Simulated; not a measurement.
## ZrS3 (P2₁/m, No. 11; cell taken from a computed entry)

These are PBEsol+SOC (PAW) values and carry that method's errors.

Settings: plane-wave cutoff 520 eV, 8×10×4 k mesh (along the axes of the cell as run), Fermi–Dirac smearing 0.01 eV, PAW data made under PBE.

Cell: relaxed with PBEsol: a = 5.080 Å, b = 3.601 Å, c = 9.090 Å, α = 90.00°, β = 97.09°, γ = 90.00°.

band gap: 0.92 eV (indirect)
smallest direct gap on the k points sampled: 1.04 eV
direct gap at Γ: 1.11 eV

Measured, for comparison: band gap 1.91 eV (temperature not stated, the source names no phase, not corrected to a static lattice, measured, cited, our sources range from 1.91 to 2.00; as tabulated in Island et al. (2017), arXiv:1702.01865). Computed (rounded) less measured: band gap -0.99 eV (-0.99 eV to -1.08 eV over the range).

Note: the cell has widely spaced layers and the level no dispersion term, so their spacing and the moduli can rest on weak binding.

The computed numbers hold no vibrational or temperature effects.

It cost about 26 core-minutes (a rough figure) of CPU time.

The program is an electronic-structure code.
